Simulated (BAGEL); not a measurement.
# HF/6-31G(d) (density fitting with cc-pvqz-jkfit, spherical functions) run of C5H8 (Bicyclo[2.1.0]pentane)

What is the vertical ionisation energy of C5H8 (Bicyclo[2.1.0]pentane) at HF/6-31G* (density fitting with cc-pvqz-jkfit, spherical functions)? 

The results are computed with BAGEL 1.2.2.

**Experimental background.**

NIST CCCBDB quotes, for the gas: dipole moment 0.26 D.

How close the calculation comes is told below.

### 1 The structure to begin with

C5H8: 13 atoms, total charge 0, spin state singlet. SMILES: `C1CC2CC12`. The coordinates come from a PBE0-D4/def2-TZVP relaxation.

Bond lengths: C1–C2 1.553 Å, C2–C3 1.523 Å, C3–C4 1.492 Å, C1–C5 1.523 Å, C3–C5 1.522 Å, C4–C5 1.492 Å, C1–H6 1.094 Å, C1–H7 1.090 Å, C2–H8 1.090 Å, C2–H9 1.094 Å, C3–H10 1.083 Å, C4–H11 1.084 Å, C4–H12 1.087 Å, C5–H13 1.083 Å. Some angles: C1–C2–C3 89.4°, C2–C1–C5 89.4°, C2–C3–C4 109.9°, C2–C3–C5 90.6°, C4–C3–C5 59.3°, C3–C4–C5 61.3°, C1–C5–C3 90.6°, C1–C5–C4 109.9°, C3–C5–C4 59.3°, C1–C2–H8 111.9°.

### 2 The energy at HF/6-31G(d) (density fitting with cc-pvqz-jkfit, spherical functions)

calc.json reads:

```json
{ "bagel" : [

{
  "title" : "molecule",
  "basis" : "6-31gs.json",
  "df_basis" : "cc-pvqz-jkfit",
  "angstrom" : true,
  "geometry" : [
    { "atom" : "C", "xyz" : [      -0.795730,       0.701410,      -0.647570 ] },
    { "atom" : "C", "xyz" : [      -0.913310,      -0.799570,      -0.266570 ] },
    { "atom" : "C", "xyz" : [       0.189090,      -0.607760,       0.765970 ] },
    { "atom" : "C", "xyz" : [       1.419840,      -0.085020,       0.103220 ] },
    { "atom" : "C", "xyz" : [       0.304310,       0.863190,       0.392610 ] },
    { "atom" : "H", "xyz" : [      -0.513080,       0.933420,      -1.678310 ] },
    { "atom" : "H", "xyz" : [      -1.702620,       1.254840,      -0.402210 ] },
    { "atom" : "H", "xyz" : [      -1.881680,      -1.030970,       0.178010 ] },
    { "atom" : "H", "xyz" : [      -0.706150,      -1.531140,      -1.052730 ] },
    { "atom" : "H", "xyz" : [       0.223940,      -1.064500,       1.747000 ] },
    { "atom" : "H", "xyz" : [       2.288750,       0.009560,       0.743960 ] },
    { "atom" : "H", "xyz" : [       1.644610,      -0.363270,      -0.923660 ] },
    { "atom" : "H", "xyz" : [       0.442030,       1.719820,       1.040270 ] }
  ]
},

{
  "title" : "hf"
},

{
  "title" : "print",
  "file" : "orbitals.molden",
  "orbitals" : true
}

]}
```

The basis set 6-31G* is read from a file made from the Basis Set Exchange's data (not shown).

Started as:

```console
BAGEL_NUM_THREADS=1 BAGEL calc.json > calc.out
```

Log:

```text
* using 1 threads per process

  ===============================================================
  ===============================================================

  *** Geometry ***

  { "atom" : "C", "xyz" : [     -1.503712,      1.325473,     -1.223730 ] },
  { "atom" : "C", "xyz" : [     -1.725906,     -1.510968,     -0.503744 ] },
  { "atom" : "C", "xyz" : [      0.357328,     -1.148500,      1.447474 ] },
  { "atom" : "C", "xyz" : [      2.683109,     -0.160665,      0.195058 ] },
  { "atom" : "C", "xyz" : [      0.575063,      1.631193,      0.741925 ] },
  { "atom" : "H", "xyz" : [     -0.969581,      1.763908,     -3.171546 ] },
  { "atom" : "H", "xyz" : [     -3.217485,      2.371304,     -0.760067 ] },
  { "atom" : "H", "xyz" : [     -3.555860,     -1.948251,      0.336390 ] },
  { "atom" : "H", "xyz" : [     -1.334430,     -2.893435,     -1.989371 ] },
  { "atom" : "H", "xyz" : [      0.423185,     -2.011613,      3.301352 ] },
  { "atom" : "H", "xyz" : [      4.325111,      0.018066,      1.405881 ] },
  { "atom" : "H", "xyz" : [      3.107862,     -0.686481,     -1.745464 ] },
  { "atom" : "H", "xyz" : [      0.835316,      3.249989,      1.965825 ] },

  Number of auxiliary basis functions:      938

  Since a DF basis is specified, we compute 2- and 3-index integrals:
    o Being stored without compression. Storage requirement is 0.055 GB

  Number of basis functions:       86
  Number of electrons      :       38

    * METHOD: MOLECULE                             1.64

  *** RHF ***

  === Nuclear Repulsion ===
   176.8947492084

      * DIIS with orbital gradients will be used.

  === RHF iteration (6-31gs.json) ===
      0       -193.79821416          0.01527595           0.20
      1       -193.90657892          0.00621340           0.19
      2       -193.92382429          0.00210617           0.20
      3       -193.92574389          0.00021023           0.19
      4       -193.92576896          0.00006176           0.20
      5       -193.92577109          0.00000976           0.20
      6       -193.92577118          0.00000290           0.20
      7       -193.92577119          0.00000078           0.21
      8       -193.92577119          0.00000026           0.18
      9       -193.92577119          0.00000010           0.13
     10       -193.92577119          0.00000003           0.13
     11       -193.92577119          0.00000001           0.13
     12       -193.92577119          0.00000000           0.14
    * SCF iteration converged.

    * Permanent dipole moment:
           (    0.042911,    -0.027417,    -0.094763) a.u.

    * METHOD: HF                                   2.64

    * METHOD: PRINT                                0.02

  ===============================================================
```

It took 4.8 s on 1 thread of Intel Xeon 6975P-C (Granite Rapids), shared host; peak memory 0.2 GiB.

### 3 The doublet cation at the same level

calc.json reads:

```json
{ "bagel": [

{
  "title": "molecule",
  "basis": "6-31gs.json",
  "df_basis": "cc-pvqz-jkfit",
  "angstrom": true,
  "geometry": [
    { "atom": "C", "xyz": [   -0.795730,    0.701410,   -0.647570 ] },
    { "atom": "C", "xyz": [   -0.913310,   -0.799570,   -0.266570 ] },
    { "atom": "C", "xyz": [    0.189090,   -0.607760,    0.765970 ] },
    { "atom": "C", "xyz": [    1.419840,   -0.085020,    0.103220 ] },
    { "atom": "C", "xyz": [    0.304310,    0.863190,    0.392610 ] },
    { "atom": "H", "xyz": [   -0.513080,    0.933420,   -1.678310 ] },
    { "atom": "H", "xyz": [   -1.702620,    1.254840,   -0.402210 ] },
    { "atom": "H", "xyz": [   -1.881680,   -1.030970,    0.178010 ] },
    { "atom": "H", "xyz": [   -0.706150,   -1.531140,   -1.052730 ] },
    { "atom": "H", "xyz": [    0.223940,   -1.064500,    1.747000 ] },
    { "atom": "H", "xyz": [    2.288750,    0.009560,    0.743960 ] },
    { "atom": "H", "xyz": [    1.644610,   -0.363270,   -0.923660 ] },
    { "atom": "H", "xyz": [    0.442030,    1.719820,    1.040270 ] }
  ]
},
{ "title": "uhf", "charge": 1, "nopen": 1 },
{ "title": "print", "file": "orbitals.molden", "orbitals": true }

]}
```

The basis set 6-31G* is read from a file made from the Basis Set Exchange's data (not shown).

Started as:

```console
BAGEL_NUM_THREADS=1 BAGEL calc.json > calc.out
```

Log:

```text
* using 1 threads per process

  ===============================================================
  ===============================================================

  *** Geometry ***

  { "atom" : "C", "xyz" : [     -1.503712,      1.325473,     -1.223730 ] },
  { "atom" : "C", "xyz" : [     -1.725906,     -1.510968,     -0.503744 ] },
  { "atom" : "C", "xyz" : [      0.357328,     -1.148500,      1.447474 ] },
  { "atom" : "C", "xyz" : [      2.683109,     -0.160665,      0.195058 ] },
  { "atom" : "C", "xyz" : [      0.575063,      1.631193,      0.741925 ] },
  { "atom" : "H", "xyz" : [     -0.969581,      1.763908,     -3.171546 ] },
  { "atom" : "H", "xyz" : [     -3.217485,      2.371304,     -0.760067 ] },
  { "atom" : "H", "xyz" : [     -3.555860,     -1.948251,      0.336390 ] },
  { "atom" : "H", "xyz" : [     -1.334430,     -2.893435,     -1.989371 ] },
  { "atom" : "H", "xyz" : [      0.423185,     -2.011613,      3.301352 ] },
  { "atom" : "H", "xyz" : [      4.325111,      0.018066,      1.405881 ] },
  { "atom" : "H", "xyz" : [      3.107862,     -0.686481,     -1.745464 ] },
  { "atom" : "H", "xyz" : [      0.835316,      3.249989,      1.965825 ] },

  Number of auxiliary basis functions:      938

  Since a DF basis is specified, we compute 2- and 3-index integrals:
    o Being stored without compression. Storage requirement is 0.055 GB

  Number of basis functions:       86
  Number of electrons      :       38

    * METHOD: MOLECULE                             1.25

  *** Open-shell HF ***

  === Nuclear Repulsion ===
   176.8947492084

      * DIIS with orbital gradients will be used.

  === UHF iteration (6-31gs.json) ===
      0       -193.50104551          0.02491090           0.35
      1       -193.60005325          0.00728593           0.29
      2       -193.60999779          0.00303661           0.28
      3       -193.61217524          0.00136067           0.27
      4       -193.61322640          0.00056872           0.26
      5       -193.61367505          0.00026356           0.26
      6       -193.61378251          0.00012255           0.28
      7       -193.61380737          0.00007262           0.26
      8       -193.61381904          0.00002046           0.26
      9       -193.61381958          0.00000977           0.25
     10       -193.61381969          0.00000399           0.27
     11       -193.61381971          0.00000149           0.27
     12       -193.61381971          0.00000080           0.26
     13       -193.61381972          0.00000043           0.27
     14       -193.61381972          0.00000022           0.25
     15       -193.61381972          0.00000010           0.25
     16       -193.61381972          0.00000007           0.31
     17       -193.61381972          0.00000003           0.25
     18       -193.61381972          0.00000001           0.25
     19       -193.61381972          0.00000001           0.24
    * SCF iteration converged.

    * S^2 (UHF) is 0.7711

    * Permanent dipole moment:
           (   -0.271266,    -0.072303,    -0.368540) a.u.

    * METHOD: UHF                                  5.73

    * METHOD: PRINT                                0.01

  ===============================================================
```

Run time: 7.5 s. Hardware: 1 thread of Intel Xeon 6975P-C (Granite Rapids), shared host; peak memory 0.2 GiB.

### 4 Outcome

At HF/6-31G* (density fitting with cc-pvqz-jkfit, spherical functions):

| quantity | value |
| --- | --- |
| singlet C5H8: total energy | -193.92577 Eh |
| singlet C5H8: dipole moment | 0.27 D |
| singlet C5H8: HOMO energy | -10.07 eV |
| singlet C5H8: LUMO energy | 6.55 eV |
| singlet C5H8: HOMO–LUMO gap | 16.63 eV |
| doublet cation: total energy | -193.61382 Eh |
| doublet cation: ⟨S²⟩ | 0.771 |
| vertical ionisation energy (to the doublet cation) | 8.489 eV |

The vertical ionisation energy comes to 8.49 eV (819 kJ/mol). The negative HOMO energy of the first species, 10.07 eV, lies 1.59 eV above that difference. At HF/6-31G*: The measured dipole moment is 0.26 D (NIST CCCBDB); the computed value is 0.01 D (5 %) too high.
